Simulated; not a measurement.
In the unnamed program at the HSE06 level (PAW), SiC in the wurtzite structure (P6_3mc) relaxes to a = 3.071 Å, c = 5.036 Å. Si has 4 nearest neighbours from 1.88 Å (tetrahedral); C has 4 nearest neighbours from 1.88 Å (tetrahedral).

The Kohn–Sham gap is 3.17 eV (indirect). The valence maximum lies at Γ and the conduction minimum at K (2 equivalent valleys).

An equation-of-state fit gives a bulk modulus of 233 GPa. Bader charges are Si +2.87, C -2.87 e.

Measured, for comparison: gap (eV) 3.33 [temperature not stated; as given in Daiki Deguchi, Kazunori Sato, Hiori Kino et al., Japanese Journal of Applied Physics (2016), arXiv:1512.06930] against 3.17; a (Å) 3.076 [room temperature; as given in Beate Paulus, Fa-Jian Shi, Hermann Stoll, Journal of Physics Condensed Matter (1997), arXiv:cond-mat/9701136] against 3.071; c (Å) 5.048 [room temperature; as given in Beate Paulus, Fa-Jian Shi, Hermann Stoll, Journal of Physics Condensed Matter (1997), arXiv:cond-mat/9701136] against 5.036. The calculation is for a static lattice.

Symmetry was held in the HSE06 relaxation. The hybrid was solved on a coarse mesh, the path and, where they were found, the r²SCAN edge points; its band edges are the extreme levels among these.

Potentials: the later of the program's two PAW sets.
